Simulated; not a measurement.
# CH4 (singlet): correlated methods under varied settings at distance C1–H3 = 1.468 Å

Aim: run CH4 (singlet) at one geometry under a spread of methods and options, and see what each costs and gives.

Method: the settings change from run to run; program: unnamed code, Gaussian basis.

18 further runs of the same task are left out: 13 that didn't finish, 5 set aside as unsound or not needed.

### 1 The system

The geometry derives from a PBE0/def2-TZVP stationary point (not a proven minimum). One bond is set to the value named and the two fragments are kept rigid.

5 atoms, charge 0, spin multiplicity 1.

Atoms are counted from 1 here; the program's logs count them from 0.

Bond lengths: C1–H2 1.090 Å, C1–H4 1.090 Å, C1–H5 1.090 Å. Angles: H2–C1–H4 109.5°, H2–C1–H5 109.5°, H4–C1–H5 109.5°.

Coordinates:

```
C     0.0138    0.0137   -0.0137
H     0.6418    0.6437    0.6155
H    -0.8371   -0.8307    0.8336
H    -0.6128    0.6418   -0.6462
H     0.6439   -0.6178   -0.6394
```

### 2 HF/6-31G

in.yaml

```yaml
crystal:
  periodic: [false, false, false]
  atoms:
    - {symbol: C, position_ang: [0.013780, 0.013674, -0.013723]}
    - {symbol: H, position_ang: [0.641817, 0.643685, 0.615499]}
    - {symbol: H, position_ang: [-0.837125, -0.830698, 0.833638]}
    - {symbol: H, position_ang: [-0.612814, 0.641839, -0.646220]}
    - {symbol: H, position_ang: [0.643918, -0.617770, -0.639397]}
basis:
  gaussian: {orbitals: 6-31G}
magnetization: {spin_polarized: false}
hamiltonian: {xc: hf}
output: {orbitals: {seedname: orbitals}}
```

Command:

```console
$ dft run in.yaml --threads 1 --pin off --events-out ev --progress --plain --max-ram 2393MiB
```

Output:

```text
Functional definition: HF
  name "HF"
  cite "Fock, Z. Phys. 61, 126 (1930) doi:10.1007/BF01340294"
  parent pbe
  exchange = exact_x
  correlation = 0
255 factors; integrals over basis functions are off by at most 2.5e-4 eV
mean field evaluation 1: about -1091.3192 eV, gradient 1.4e1 eV
mean field evaluation 2: about -1091.3137 eV, gradient 1.4e1 eV
mean field evaluation 4: about -1091.9235 eV, gradient 1.2e0 eV
mean field evaluation 8: about -1091.9293 eV, gradient 7.3e-6 eV
mean field -1091.92927616 eV, -40.1276607626 hartree, gradient 8.7e-6 eV, S^2 0.000000; 0 other end points of the search recorded, 0 dependent functions left out
reference -1091.92927616 eV, -40.1276607626 hartree; 5, 5 occupied and 12, 12 virtual orbitals, 255 factors
Total energy: -1091.92927616 eV, -40.1276607626 hartree
```

It took 0.09 s on 1 thread of Arm Neoverse V1, shared host.

### 3 CASSCF(4,5)/6-31G

in.yaml, as its differences from that of step 2:

```diff
@@ -9,5 +9,3 @@
 basis:
-  gaussian: {orbitals: 6-31G}
-magnetization: {spin_polarized: false}
-hamiltonian: {xc: hf}
-output: {orbitals: {seedname: orbitals}}
+  gaussian: {orbitals: 6-31G, fitting: {mean_field: def2-universal-jkfit}}
+correlation: {active_space: {window: {electrons: 4, orbitals: 5}, states: [{multiplicity: 1, weights: [0.5, 0.5, 0.5, 0.5]}, {multiplicity: 3, weights: [1]}], root: 3}}
```

The command is unchanged.

Output:

```text
Functional definition: HF
  name "HF"
  cite "Fock, Z. Phys. 61, 126 (1930) doi:10.1007/BF01340294"
  parent pbe
  exchange = exact_x
  correlation = 0
147 factors; integrals over basis functions are off by at most 1.2e-1 eV
mean field evaluation 1: about -1091.3138 eV, gradient 1.4e1 eV
mean field evaluation 2: about -1091.8493 eV, gradient 5.3e0 eV
mean field evaluation 4: about -1091.9294 eV, gradient 1.4e-1 eV
mean field -1091.92949921 eV, -40.1276689596 hartree, gradient 8.9e-7 eV, S^2 0.000000; 0 other end points of the search recorded, 0 dependent functions left out
reference -1091.92949921 eV, -40.1276689596 hartree; 5, 5 occupied and 12, 12 virtual orbitals, 147 factors
state -1092.83672351 eV, -40.1610088376 hartree
state -1081.14181270 eV, -39.7312287924 hartree
state -1080.59181543 eV, -39.7110167655 hartree
state -1079.07219223 eV, -39.6551716432 hartree
state -1086.24759567 eV, -39.9188628559 hartree
Total energy: -1079.07219223 eV, -39.6551716432 hartree
```

Run time: 0.51 s. Hardware: 1 thread of Arm Neoverse V1, shared host.

From the report: 100 determinants; active occupations (of the averaged states) 1.79, 1.32, 0.68, 0.19, 0.01.

### 4 HF/6-31++G**

in.yaml, as its differences from that of step 3:

```diff
@@ -9,3 +9,6 @@
 basis:
-  gaussian: {orbitals: 6-31G, fitting: {mean_field: def2-universal-jkfit}}
-correlation: {active_space: {window: {electrons: 4, orbitals: 5}, states: [{multiplicity: 1, weights: [0.5, 0.5, 0.5, 0.5]}, {multiplicity: 3, weights: [1]}], root: 3}}
+  gaussian: {orbitals: "6-31++G**"}
+magnetization: {spin_polarized: false}
+hamiltonian: {xc: hf}
+accuracy: high
+output: {orbitals: {seedname: orbitals}}
```

Launched as before.

Output:

```text
Functional definition: HF
  name "HF"
  cite "Fock, Z. Phys. 61, 126 (1930) doi:10.1007/BF01340294"
  parent pbe
  exchange = exact_x
  correlation = 0
930 factors; integrals over basis functions are off by at most 2.7e-9 eV
mean field evaluation 1: about -1091.1070 eV, gradient 2.3e1 eV
mean field evaluation 2: about -1091.1067 eV, gradient 2.3e1 eV
mean field evaluation 4: about -1092.5191 eV, gradient 1.6e0 eV
mean field evaluation 8: about -1092.5334 eV, gradient 2.2e-4 eV
mean field -1092.53342909 eV, -40.1498629733 hartree, gradient 6.0e-9 eV, S^2 0.000000; 0 other end points of the search recorded, 0 dependent functions left out
reference -1092.53342909 eV, -40.1498629733 hartree; 5, 5 occupied and 38, 38 virtual orbitals, 930 factors
Total energy: -1092.53342909 eV, -40.1498629733 hartree
```

Wall time 0.3 s (1 thread of Arm Neoverse V1, shared host).

### 5 CISDT/6-31G

in.yaml, as its differences from that of step 4:

```diff
@@ -9,6 +9,4 @@
 basis:
-  gaussian: {orbitals: "6-31++G**"}
-magnetization: {spin_polarized: false}
-hamiltonian: {xc: hf}
-accuracy: high
-output: {orbitals: {seedname: orbitals}}
+  gaussian: {orbitals: 6-31G}
+hamiltonian: {pseudopotentials: {relativity: scalar}}
+correlation: {active_space: {ras: {orbitals: [4, 0, 12], electrons: 8, max_holes: 3, max_particles: 3}, fixed_orbitals: true}}
```

Same command.

Output:

```text
Functional definition: HF
  name "HF"
  cite "Fock, Z. Phys. 61, 126 (1930) doi:10.1007/BF01340294"
  parent pbe
  exchange = exact_x
  correlation = 0
255 factors; integrals over basis functions are off by at most 2.5e-4 eV
mean field evaluation 1: about -1091.7028 eV, gradient 1.4e1 eV
mean field evaluation 2: about -1091.6974 eV, gradient 1.4e1 eV
mean field evaluation 4: about -1092.3070 eV, gradient 1.2e0 eV
mean field evaluation 8: about -1092.3127 eV, gradient 3.9e-7 eV
mean field -1092.31274483 eV, -40.1417529765 hartree, gradient 4.8e-6 eV, S^2 0.000000; 0 other end points of the search recorded, 0 dependent functions left out
reference -1092.31274483 eV, -40.1417529765 hartree; 5, 5 occupied and 12, 12 virtual orbitals, 255 factors
state -1095.68680599 eV, -40.2657474370 hartree
Total energy: -1095.68680599 eV, -40.2657474370 hartree
Relativity: scalar
```

Wall time 0.42 s (1 thread of Arm Neoverse V1, shared host).

From the report: 21,565 determinants.

### 6 NEVPT2(2,4)/def2-mTZVP

in.yaml, as its differences from that of step 5:

```diff
@@ -9,4 +9,4 @@
 basis:
-  gaussian: {orbitals: 6-31G}
-hamiltonian: {pseudopotentials: {relativity: scalar}}
-correlation: {active_space: {ras: {orbitals: [4, 0, 12], electrons: 8, max_holes: 3, max_particles: 3}, fixed_orbitals: true}}
+  gaussian: {orbitals: def2-mTZVP}
+correlation: {method: sc_nevpt2, electrons: outside_noble_gas, active_space: {window: {electrons: 2, orbitals: 4}, states: [{multiplicity: 1, weights: [1, 1, 0.5]}], root: 2}}
+output: {forces: true}
```

Launched as before.

Output (excerpt; [...] marks lines left out):

```text
Functional definition: HF
  name "HF"
  cite "Fock, Z. Phys. 61, 126 (1930) doi:10.1007/BF01340294"
  parent pbe
[...]
565 factors; integrals over basis functions are off by at most 2.5e-7 eV
[...]
mean field -1092.62085136 eV, -40.1530756827 hartree, gradient 6.8e-7 eV, S^2 0.000000; 0 other end points of the search recorded, 0 dependent functions left out
reference -1092.62085136 eV, -40.1530756827 hartree; 5, 5 occupied and 26, 26 virtual orbitals, 565 factors
state -1093.13033357 eV, -40.1717988082 hartree
state -1083.07397339 eV, -39.8022343881 hartree
state -1080.96133872 eV, -39.7245964960 hartree
state -1093.13033357 eV, -40.1717988082 hartree; corrected -1096.88123746 eV, -40.3096419839 hartree
state -1083.07397339 eV, -39.8022343881 hartree; corrected -1086.82819293 eV, -39.9401994114 hartree
state -1080.96133872 eV, -39.7245964960 hartree; corrected -1084.98023715 eV, -39.8722882892 hartree
[...]
WARN: the results are in doubt because close orbitals or states may skew the forces
Total energy: -1084.98023715 eV, -39.8722882892 hartree
Atom 0 at     0.013780     0.013674    -0.013723 Å, force     2.485589     2.466519    -2.475235 eV/Å
Atom 1 at     0.641817     0.643685     0.615499 Å, force    -0.221282    -0.213085     1.420313 eV/Å
Atom 2 at    -0.837125    -0.830698     0.833638 Å, force    -0.623817    -0.619027     0.621218 eV/Å
Atom 3 at    -0.612814     0.641839    -0.646220 Å, force    -1.421224    -0.214850     0.213592 eV/Å
Atom 4 at     0.643918    -0.617770    -0.639397 Å, force    -0.219267    -1.419558     0.220112 eV/Å
Dipole moment:     0.035265     0.034993    -0.035118 e Å
In doubt: close orbitals or states may skew the forces
```

It took 0.78 s on 1 thread of Arm Neoverse V1, shared host.

From the report: 16 determinants; active occupations (of the averaged states) 1.37, 0.41, 0.21, 0.02. Mind the lines of doubt at the end of the log.

### 7 MP2 on RHF/def2-SVP

in.yaml, as its differences from that of step 6:

```diff
@@ -9,4 +9,4 @@
 basis:
-  gaussian: {orbitals: def2-mTZVP}
-correlation: {method: sc_nevpt2, electrons: outside_noble_gas, active_space: {window: {electrons: 2, orbitals: 4}, states: [{multiplicity: 1, weights: [1, 1, 0.5]}], root: 2}}
-output: {forces: true}
+  gaussian: {orbitals: def2-SVP}
+magnetization: {spin_polarized: false}
+correlation: {method: mp2, electrons: valence}
```

The command is unchanged.

Output:

```text
Functional definition: HF
  name "HF"
  cite "Fock, Z. Phys. 61, 126 (1930) doi:10.1007/BF01340294"
  parent pbe
  exchange = exact_x
  correlation = 0
361 factors; integrals over basis functions are off by at most 7.9e-4 eV
mean field evaluation 1: about -1090.7417 eV, gradient 1.7e1 eV
mean field evaluation 2: about -1090.7413 eV, gradient 1.7e1 eV
mean field evaluation 4: about -1091.6523 eV, gradient 1.5e0 eV
mean field evaluation 8: about -1091.6631 eV, gradient 4.7e-6 eV
mean field -1091.66307925 eV, -40.1178782066 hartree, gradient 2.0e-6 eV, S^2 0.000000; 0 other end points of the search recorded, 0 dependent functions left out
1 core orbitals not correlated: weight in the atoms' cores, before any rotation towards them, 1.000 or more for the frozen orbitals, at most 0.000 for the correlated occupied ones
reference -1091.66307925 eV, -40.1178782066 hartree; 4, 4 occupied and 29, 29 virtual orbitals, 361 factors
second order -4.46498210 eV of doubles, -0.00000000 eV of singles
Total energy: -1096.12806135 eV, -40.2819632723 hartree
```

It took 0.12 s on 1 thread of Arm Neoverse V1, shared host.

### 8 CCSD(T)/6-31G

in.yaml, as its differences from that of step 7:

```diff
@@ -9,4 +9,7 @@
 basis:
-  gaussian: {orbitals: def2-SVP}
+  gaussian: {orbitals: 6-31G}
 magnetization: {spin_polarized: false}
-correlation: {method: mp2, electrons: valence}
+hamiltonian: {xc: {name: PBE}}
+correlation: {method: ccsd_t, electrons: outside_noble_gas}
+accuracy: high
+scf: {lower_state_search: light}
```

Same command.

Output (excerpt; [...] marks lines left out):

```text
Functional definition: PBE
  name "PBE"
  cite "Perdew, Burke & Ernzerhof, Phys. Rev. Lett. 77, 3865 (1996) doi:10.1103/PhysRevLett.77.3865"
  parent pbe
[...]
409 factors; integrals over basis functions are off by at most 3.5e-9 eV
[...]
mean field -1099.20210216 eV, -40.3949321885 hartree, gradient 4.2e-8 eV, S^2 0.000000; 0 other end points of the search recorded, 0 dependent functions left out
1 core orbitals not correlated: weight in the atoms' cores, before any rotation towards them, 1.000 or more for the frozen orbitals, at most 0.000 for the correlated occupied ones
reference -1091.83829934 eV, -40.1243174261 hartree; 4, 4 occupied and 12, 12 virtual orbitals, 409 factors
second order -2.90882611 eV of doubles, -0.08028401 eV of singles
cycle   1  -3.31865117 eV  change   -3.4e-1 eV  update   5.3e-2
[...]
cycle  16  -3.53982517 eV  change  -3.0e-10 eV  update  9.9e-10
perturbative correction -0.06669676 eV, -0.0024510607 hartree
Total energy: -1095.44482127 eV, -40.2568546623 hartree
```

It took 0.93 s on 1 thread of Arm Neoverse V1, shared host.

From the report: correlation -3.6065 eV; T1 0.007; largest double amplitude 0.11. The orbitals are Kohn-Sham ones, so correlation energy and T1 don't compare with those on Hartree-Fock orbitals.

### 9 CCSD/aug-cc-pVDZ

in.yaml, as its differences from that of step 8:

```diff
@@ -9,7 +9,5 @@
 basis:
-  gaussian: {orbitals: 6-31G}
+  gaussian: {orbitals: aug-cc-pVDZ}
 magnetization: {spin_polarized: false}
 hamiltonian: {xc: {name: PBE}}
-correlation: {method: ccsd_t, electrons: outside_noble_gas}
-accuracy: high
-scf: {lower_state_search: light}
+correlation: {method: ccsd, electrons: outside_noble_gas}
```

Launched as before.

Output (excerpt; [...] marks lines left out):

```text
Functional definition: PBE
  name "PBE"
  cite "Perdew, Burke & Ernzerhof, Phys. Rev. Lett. 77, 3865 (1996) doi:10.1103/PhysRevLett.77.3865"
  parent pbe
[...]
572 factors; integrals over basis functions are off by at most 1.0e-3 eV
[...]
mean field -1099.49183035 eV, -40.4055795031 hartree, gradient 2.0e-6 eV, S^2 0.000000; 0 other end points of the search recorded, 0 dependent functions left out
1 core orbitals not correlated: weight in the atoms' cores, before any rotation towards them, 1.000 or more for the frozen orbitals, at most 0.000 for the correlated occupied ones
reference -1092.27047175 eV, -40.1401994692 hartree; 4, 4 occupied and 54, 54 virtual orbitals, 572 factors
second order -4.84930403 eV of doubles, -0.18547513 eV of singles
cycle   1  -5.39414502 eV  change   -3.7e-1 eV  update   5.0e-2
[...]
cycle   8  -5.58777967 eV  change   -6.8e-6 eV  update   6.9e-6
Total energy: -1097.85825142 eV, -40.3455465846 hartree
```

It took 1.3 s on 1 thread of Arm Neoverse V1, shared host.

From the report: correlation -5.5878 eV; T1 0.012; largest double amplitude 0.07. The orbitals are Kohn-Sham ones, so correlation energy and T1 don't compare with those on Hartree-Fock orbitals.

### 10 CCSDT(Q)/B on UHF/6-31G

in.yaml, as its differences from that of step 9:

```diff
@@ -9,5 +9,4 @@
 basis:
-  gaussian: {orbitals: aug-cc-pVDZ}
-magnetization: {spin_polarized: false}
-hamiltonian: {xc: {name: PBE}}
-correlation: {method: ccsd, electrons: outside_noble_gas}
+  gaussian: {orbitals: 6-31G}
+magnetization: {spin_polarized: true, initial_magnetization: 0}
+correlation: {method: ccsdt_q_b, electrons: outside_noble_gas, diis_vectors: 4}
```

Same command.

Output (excerpt; [...] marks lines left out):

```text
Functional definition: HF
  name "HF"
  cite "Fock, Z. Phys. 61, 126 (1930) doi:10.1007/BF01340294"
  parent pbe
[...]
395 factors; integrals over basis functions are off by at most 8.7e-8 eV
[...]
mean field -1091.92931873 eV, -40.1276623269 hartree, gradient 3.4e-6 eV, S^2 0.000000; 1 other end points of the search recorded, 0 dependent functions left out
1 core orbitals not correlated: weight in the atoms' cores, before any rotation towards them, 1.000 or more for the frozen orbitals, at most 0.000 for the correlated occupied ones
reference -1091.92931873 eV, -40.1276623269 hartree; 4, 4 occupied and 12, 12 virtual orbitals, 395 factors
second order -2.85358097 eV of doubles, -0.00000000 eV of singles
cycle   1  -3.24592104 eV  change   -3.9e-1 eV  update   5.5e-2
[...]
cycle  11  -3.54437875 eV  change   -3.2e-7 eV  update   1.5e-7
perturbative correction -0.00218620 eV, -0.0000803412 hartree
Total energy: -1095.47588367 eV, -40.2579961847 hartree
```

Run time: 2.4 s. Hardware: 1 thread of Arm Neoverse V1, shared host.

From the report: ⟨S²⟩ of the determinant 0.000 (pure singlet: 0.00); correlation -3.5466 eV; T1 0.007; largest double amplitude 0.12.

### 11 The runs in one table

Where basis and cores are those of an earlier FCI/6-31G run (-1095.4761 eV), and the state is the same kind, the miss against it is given. † marks a result that the program doubts.

```csv
level,correlated,functions,energy (eV),from FCI (meV),time
HF/6-31G,,17,-1091.9293,3546.8,0.09 s
"CASSCF(4,5)/6-31G (excited root 3 of an average)",,17,-1079.0722,,0.51 s
HF/6-31++G**,,43,-1092.5334,,0.3 s
CISDT/6-31G (relativity set),outside noble gas,17,-1095.6868,,0.42 s
"NEVPT2(2,4)/def2-mTZVP (excited root 2 of an average) †",outside noble gas,31,-1084.9802,,0.78 s
MP2 on RHF/def2-SVP,valence,34,-1096.1281,,0.12 s
CCSD(T)/6-31G (on PBE orbitals),outside noble gas,17,-1095.4448,31.3,0.93 s
CCSD/aug-cc-pVDZ (on PBE orbitals),outside noble gas,59,-1097.8583,,1.3 s
CCSDT(Q)/B on UHF/6-31G,outside noble gas,17,-1095.4759,0.2,2.4 s
```

### 12 What came out

```
quantity                           value
    runs                               9
quickest                HF/6-31G, 0.09 s
 slowest  CCSDT(Q)/B on UHF/6-31G, 2.4 s
```

What this shows: Total energies in different bases, with other cores or another treatment of relativity can't be set against each other. CCSDT(Q)/B on UHF/6-31G took 26 times as long as HF/6-31G; the jobs differ in more than the method. Among the correlated runs with a miss given, it spans +0 to +31 meV. Hartree-Fock, CASSCF and CASCI lack dynamic correlation by design. Cores frozen from Kohn-Sham orbitals shift the total energy.
